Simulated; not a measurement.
# BH2(SMe) (CH₅BS): single points with varied inputs

Aim: run BH2(SMe) (CH₅BS) under a spread of inputs, and see what each costs and gives.

Computed with an electronic-structure code, Gaussian basis. Level: the settings change from run to run.

## 1. The molecule

The structure was relaxed beforehand with PBE0-D4 in a triple-zeta def2 set.

8 atoms, charge 0, spin multiplicity 1.

Atoms are counted from 1 here; the program's logs count them from 0.

Bond lengths: B1–H2 1.194 Å, B1–H3 1.193 Å, B1–S4 1.750 Å, S4–C5 1.809 Å, C5–H6 1.088 Å, C5–H7 1.090 Å, C5–H8 1.090 Å. Angles: H2–B1–H3 122.9°, H2–B1–S4 121.2°, H3–B1–S4 115.9°, B1–S4–C5 105.8°, S4–C5–H6 109.9°, S4–C5–H7 109.0°, S4–C5–H8 109.2°, H6–C5–H7 109.9°, H6–C5–H8 109.9°, H7–C5–H8 109.0°.

## 2. B3LYP5/6-31G

Set apart from the defaults: density fitting with cc-pVTZ-jkfit, a point charge of -1.00 e beside it, high accuracy.

in.yaml

```yaml
crystal:
  periodic: [false, false, false]
  atoms:
    - {symbol: B, position_ang: [0.535276, 1.041827, -1.069878]}
    - {symbol: H, position_ang: [1.536648, 0.947667, -0.426989]}
    - {symbol: H, position_ang: [0.443265, 1.746318, -2.027677]}
    - {symbol: S, position_ang: [-0.900149, 0.134577, -0.648508]}
    - {symbol: C, position_ang: [-0.463690, -0.821958, 0.823057]}
    - {symbol: H, position_ang: [0.584327, -0.664943, 1.070252]}
    - {symbol: H, position_ang: [-0.643370, -1.878332, 0.624875]}
    - {symbol: H, position_ang: [-1.092297, -0.505156, 1.654858]}
basis:
  gaussian: {orbitals: 6-31G, fitting: {mean_field: cc-pVTZ-jkfit}, point_charges: [{charge: -1.00, position_ang: [4.049, -0.342, 0.439]}]}
hamiltonian: {xc: {name: B3LYP5}}
accuracy: high
scf: {omitted_lower_state_checks: [starts]}
output: {forces: true}
```

On the command line:

```console
$ dft run in.yaml --threads 4 --pin off --events-out ev --progress --plain --max-ram 3916MiB
```

What it wrote (excerpt; [...] marks lines left out):

```text
Functional definition: B3LYP5
  name "B3LYP5"
  cite "Stephens, Devlin, Chabalowski & Frisch, J. Phys. Chem. 98, 11623 (1994) doi:10.1021/j100096a001"
  cite "Becke, Phys. Rev. A 38, 3098 (1988) doi:10.1103/PhysRevA.38.3098"
  cite "Lee, Yang & Parr, Phys. Rev. B 37, 785 (1988) doi:10.1103/PhysRevB.37.785"
  cite "Vosko, Wilk & Nusair, Can. J. Phys. 58, 1200 (1980) doi:10.1139/p80-159"
[...]
429 factors; integrals over basis functions are off by at most 4.4e-3 eV
[...]
mean field -12626.43455686 eV, -464.0129114598 hartree, gradient 8.0e-8 eV, S^2 0.000000; 0 other end points of the search recorded, 0 dependent functions left out
[...]
reference -12626.43459021 eV, -464.0129126855 hartree; 16, 16 occupied and 25, 25 virtual orbitals, 429 factors
Total energy: -12626.43459021 eV, -464.0129126855 hartree
Atom 0 at     0.535276     1.041827    -1.069878 Å, force     1.479637     0.808490    -0.297005 eV/Å
Atom 1 at     1.536648     0.947667    -0.426989 Å, force    -0.116046     0.005856    -0.119804 eV/Å
Atom 2 at     0.443265     1.746318    -2.027677 Å, force    -0.037536     0.012660    -0.018490 eV/Å
Atom 3 at    -0.900149     0.134577    -0.648508 Å, force    -1.646431     0.126114    -1.009126 eV/Å
Atom 4 at    -0.463690    -0.821958     0.823057 Å, force     0.299002    -0.814702     1.252910 eV/Å
Atom 5 at     0.584327    -0.664943     1.070252 Å, force     0.171187    -0.058900     0.020375 eV/Å
Atom 6 at    -0.643370    -1.878332     0.624875 Å, force     0.050925    -0.090488     0.028787 eV/Å
Atom 7 at    -1.092297    -0.505156     1.654858 Å, force    -0.044041     0.002883     0.119832 eV/Å
Dipole moment:     0.386112    -0.188135     0.368798 e Å
Checks for a lower state left out: starts
```

Wall time 0.75 s (4 threads of Arm Neoverse V1, shared host).

Largest force 1.935 eV/Å, dipole 2.72 D.

## 3. B97M-V/def2-SVP

Set apart from the defaults: multiplicity 3.

in.yaml, as its differences from that of step 2:

```diff
@@ -12,5 +12,5 @@
 basis:
-  gaussian: {orbitals: 6-31G, fitting: {mean_field: cc-pVTZ-jkfit}, point_charges: [{charge: -1.00, position_ang: [4.049, -0.342, 0.439]}]}
-hamiltonian: {xc: {name: B3LYP5}}
-accuracy: high
+  gaussian: {orbitals: def2-SVP}
+magnetization: {spin_polarized: true, initial_magnetization: 2}
+hamiltonian: {xc: {name: B97M-V}}
 scf: {omitted_lower_state_checks: [starts]}
```

Same command.

What it wrote (excerpt; [...] marks lines left out):

```text
Functional definition: B97M-V
  name "B97M-V"
  cite "Mardirossian & Head-Gordon, J. Chem. Phys. 142, 074111 (2015) doi:10.1063/1.4907719"
  cite "Becke, J. Chem. Phys. 107, 8554 (1997) doi:10.1063/1.475007"
  cite "Vydrov & Van Voorhis, J. Chem. Phys. 133, 244103 (2010) doi:10.1063/1.3521275"
  # Of w^i u^j: cxij and so on, Table III.
[...]
  gx(w, u) = cx00 + cx01*u + cx02*u^2 + (cx10 + cx11*u)*w
  gss(w, u) = css00 + css02*u^2 + css10*w + (css32*w^3 + css42*w^4)*u^2
  gos(w, u) = cos00 + cos01*u + cos03*u^3 + cos10*w + cos32*w^3*u^2
[...]
      + integral(e_c_pw_mod_opposite_spin*gos(b97_w_opposite, b97_u_opposite)) + vv10(b, c)
[...]
807 factors; their error is unknown
[...]
mean field -12618.32667066 eV, -463.7149521379 hartree, gradient 5.7e-6 eV, S^2 2.008181; 0 other end points of the search recorded, 0 dependent functions left out
[...]
reference -12618.32671683 eV, -463.7149538343 hartree; 17, 15 occupied and 54, 56 virtual orbitals, 807 factors
Total energy: -12618.32671683 eV, -463.7149538343 hartree
Atom 0 at     0.535276     1.041827    -1.069878 Å, force     3.367054     2.139343    -0.981116 eV/Å
Atom 1 at     1.536648     0.947667    -0.426989 Å, force     0.058785    -0.181537     0.259963 eV/Å
Atom 2 at     0.443265     1.746318    -2.027677 Å, force    -0.265314     0.061573    -0.201623 eV/Å
Atom 3 at    -0.900149     0.134577    -0.648508 Å, force    -3.020361    -2.326068     1.388992 eV/Å
Atom 4 at    -0.463690    -0.821958     0.823057 Å, force     0.208008     0.381009    -0.516114 eV/Å
Atom 5 at     0.584327    -0.664943     1.070252 Å, force     0.154478     0.112765    -0.057232 eV/Å
Atom 6 at    -0.643370    -1.878332     0.624875 Å, force    -0.222608    -0.225315    -0.045047 eV/Å
Atom 7 at    -1.092297    -0.505156     1.654858 Å, force    -0.280041     0.038229     0.152178 eV/Å
Dipole moment:    -0.594993    -0.705969     0.606087 e Å
Checks for a lower state left out: starts
```

Run time: 8.5 s. Hardware: 4 threads of Arm Neoverse V1, shared host.

Largest force 4.108 eV/Å, dipole 5.30 D, ⟨S²⟩ 2.008.

## 4. wB97X-V/STO-3G

Options: atoms shaken by 0.15 Å.

in.yaml

```yaml
crystal:
  periodic: [false, false, false]
  atoms:
    - {symbol: B, position_ang: [0.741371, 0.809800, -0.995535]}
    - {symbol: H, position_ang: [1.351146, 0.957783, -0.263991]}
    - {symbol: H, position_ang: [0.489861, 1.647957, -1.970116]}
    - {symbol: S, position_ang: [-0.972683, 0.056242, -0.592938]}
    - {symbol: C, position_ang: [-0.762113, -0.831998, 0.812766]}
    - {symbol: H, position_ang: [0.562841, -0.650883, 1.157985]}
    - {symbol: H, position_ang: [-0.623381, -1.840366, 0.492944]}
    - {symbol: H, position_ang: [-1.067236, -0.590875, 1.457213]}
basis:
  gaussian: {orbitals: STO-3G}
hamiltonian: {xc: {name: wB97X-V}}
output: {forces: true}
```

Launched as before.

What it wrote (excerpt; [...] marks lines left out):

```text
Functional definition: wB97X-V
  name "wB97X-V"
  cite "Mardirossian & Head-Gordon, Phys. Chem. Chem. Phys. 16, 9904 (2014) doi:10.1039/C3CP54374A"
  cite "Becke, J. Chem. Phys. 107, 8554 (1997) doi:10.1063/1.475007"
  cite "Vydrov & Van Voorhis, J. Chem. Phys. 133, 244103 (2010) doi:10.1063/1.3521275"
[...]
      + integral(e_c_pw_opposite_spin*poly(b97_u_opposite, cos0, cos1)) + vv10(b, c)
301 factors; integrals over basis functions are off by at most 3.8e-5 eV
130 factors; integrals over basis functions are off by at most 1.8e-6 eV
[...]
mean field -12478.95448941 eV, -458.5931189467 hartree, gradient 4.2e-5 eV, S^2 0.000000; 0 other end points of the search recorded, 0 dependent functions left out
[...]
reference -12478.95448843 eV, -458.5931189106 hartree; 16, 16 occupied and 8, 8 virtual orbitals, 301 factors
Total energy: -12478.95448843 eV, -458.5931189106 hartree
Atom 0 at     0.741371     0.809800    -0.995535 Å, force   -13.489818     0.458710    -9.159188 eV/Å
Atom 1 at     1.351146     0.957783    -0.263991 Å, force     7.827601     0.922461     7.953755 eV/Å
Atom 2 at     0.489861     1.647957    -1.970116 Å, force     1.557648    -2.436979     2.051301 eV/Å
Atom 3 at    -0.972683     0.056242    -0.592938 Å, force     2.537393     4.456970    -5.373752 eV/Å
Atom 4 at    -0.762113    -0.831998     0.812766 Å, force    25.930665   -12.511889   -29.191385 eV/Å
Atom 5 at     0.562841    -0.650883     1.157985 Å, force    -5.429624    -0.700663    -1.061122 eV/Å
Atom 6 at    -0.623381    -1.840366     0.492944 Å, force    -1.259374    -1.630835     1.087309 eV/Å
Atom 7 at    -1.067236    -0.590875     1.457213 Å, force   -17.674490    11.442224    33.693082 eV/Å
Dipole moment:     0.103595    -0.213191     0.099566 e Å
```

It took 1.2 s on 4 threads of Arm Neoverse V1, shared host.

Largest force 41.001 eV/Å, dipole 1.23 D.

## 5. CCSD(T)/def2-TZVP

Options: charge +1, multiplicity 2.

in.yaml

```yaml
crystal:
  periodic: [false, false, false]
  atoms:
    - {symbol: B, position_ang: [0.535276, 1.041827, -1.069878]}
    - {symbol: H, position_ang: [1.536648, 0.947667, -0.426989]}
    - {symbol: H, position_ang: [0.443265, 1.746318, -2.027677]}
    - {symbol: S, position_ang: [-0.900149, 0.134577, -0.648508]}
    - {symbol: C, position_ang: [-0.463690, -0.821958, 0.823057]}
    - {symbol: H, position_ang: [0.584327, -0.664943, 1.070252]}
    - {symbol: H, position_ang: [-0.643370, -1.878332, 0.624875]}
    - {symbol: H, position_ang: [-1.092297, -0.505156, 1.654858]}
basis:
  gaussian: {orbitals: def2-TZVP}
total_charge: 1
magnetization: {spin_polarized: true, initial_magnetization: 1}
hamiltonian: {xc: {name: HF}}
correlation: {method: ccsd_t}
```

Same command.

What it wrote (excerpt; [...] marks lines left out):

```text
Functional definition: HF
  name "HF"
  cite "Fock, Z. Phys. 61, 126 (1930) doi:10.1007/BF01340294"
  parent pbe
[...]
861 factors; integrals over basis functions are off by at most 1.3e-3 eV
[...]
mean field -12591.03957317 eV, -462.7121698009 hartree, gradient 6.1e-6 eV, S^2 0.764158; 4 other end points of the search recorded, 0 dependent functions left out
determinant -12591.03957317 eV, -462.7121698009 hartree, with singles and doubles -12603.38646530 eV, -463.1659097176 hartree
determinant -12589.79238764 eV, -462.6663365779 hartree, with singles and doubles -12602.36516032 eV, -463.1283774518 hartree
7 core orbitals not correlated: weight in the atoms' cores, before any rotation towards them, 1.000 or more for the frozen orbitals, at most 0.000 for the correlated occupied ones
reference -12591.03957317 eV, -462.7121698009 hartree; 9, 8 occupied and 113, 114 virtual orbitals, 861 factors
second order -10.81909291 eV of doubles, -0.00000000 eV of singles
cycle   1  -12.20670905 eV  change   -6.8e-1 eV  update   2.1e-2
[...]
cycle   9  -12.22963423 eV  change    1.1e-5 eV  update   1.3e-5
perturbative correction -0.46321989 eV, -0.0170230168 hartree
Total energy: -12603.73242729 eV, -463.1786235861 hartree
```

Wall time 19 s (4 threads of Arm Neoverse V1, shared host); peak memory 1.4 GiB.

⟨S²⟩ 0.764, T1 0.017.

## 6. All runs side by side

```
            level  charge  multiplicity               geometry  functions  energy (eV)    time
     B3LYP5/6-31G       0             1  relaxed, point charge         41   -12626.435  0.75 s
  B97M-V/def2-SVP       0             3                relaxed         71   -12618.327   8.5 s
   wB97X-V/STO-3G       0             1                 shaken         24   -12478.954   1.2 s
CCSD(T)/def2-TZVP       1             2                relaxed        129   -12603.732    19 s
```

## 7. Summary of results

```
quantity                    value
    runs                        4
quickest     B3LYP5/6-31G, 0.75 s
 slowest  CCSD(T)/def2-TZVP, 19 s
```

**Reading.** The runs differ in state or geometry as well as level, so their energies can't be set against each other. Run time spans a factor of 25, from B3LYP5/6-31G to CCSD(T)/def2-TZVP. The jobs differ in tasks and options as well as level.
